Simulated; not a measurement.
In PBE+D3(BJ) (plane waves, PAW), SnS in the orthorhombic phase (Pnma; Sn on 4c, S on 4c) relaxes to a = 11.161 Å, b = 3.999 Å, c = 4.262 Å. Sn has 3 nearest neighbours from 2.64 Å (trigonal pyramidal); S has 3 nearest neighbours from 2.64 Å (trigonal pyramidal). Against the elements it lies at -0.52 eV/atom, with no fitted shifts.

The Kohn–Sham gap is 0.65 eV (indirect). Gap from PBE+D3(BJ) with spin–orbit coupling: 0.63 eV. The electron mass is 0.093, 0.18, 0.80 mₑ (principal values). The hole mass is 0.17, 0.17, 1.9 mₑ (principal values).

The bulk modulus is 34.1 GPa.

Measured, for comparison: gap (eV) 1.08 [compiled measured gap; temperature not stated; as given in Manish Kothakonda, Aaron D. Kaplan, Eric B. Isaacs et al., ACS Materials Au (2022), arXiv:2208.02841] against 0.65 (0.63 with spin–orbit coupling). The calculation is for a static lattice.

The PBE+D3(BJ) relaxation kept the symmetry of its start. The references are the lowest solids computed at this level, not always the standard phases. Scalar-relativistic: spin–orbit coupling is off unless named, which matters more the heavier the elements.

Potentials: the later of the program's two PAW sets.
